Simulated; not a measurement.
According to PBEsol in a plane-wave PAW code, Ba in the bcc (W type) structure (Im-3m) relaxes to a = 4.877 Å.

Electronic character: metallic (no gap).

An equation-of-state fit gives a bulk modulus of 9.0 GPa. The relaxed-ion elastic constants in GPa are C11 = 12.7, C12 = 7.5, C44 = 11.2. The elastic constants imply a Debye temperature near 108 K.

Measured, for comparison: a (Å) 4.995 [static lattice; 0 K; as given in Gábor I. Csonka, John P. Perdew, Adrienn Ruzsinszky et al., Physical Review B (2009), arXiv:0903.4037] against 4.877; B₀ (GPa) 9.3 [static lattice; 0 K; as given in H. Levämäki, M. P. J. Punkkinen, K. Kokko et al., Physical Review B (2014), arXiv:1402.3671] against 9.0. The calculation is for a static lattice.

The cell was relaxed with PBEsol under the symmetry of its start. As this level gives no gap, shear constants depend on the k-mesh and smearing (Fermi–Dirac, 0.1 eV here). Scalar-relativistic: spin–orbit coupling is off unless named, which matters more the heavier the elements.

Potentials: the later of the program's two PAW sets.
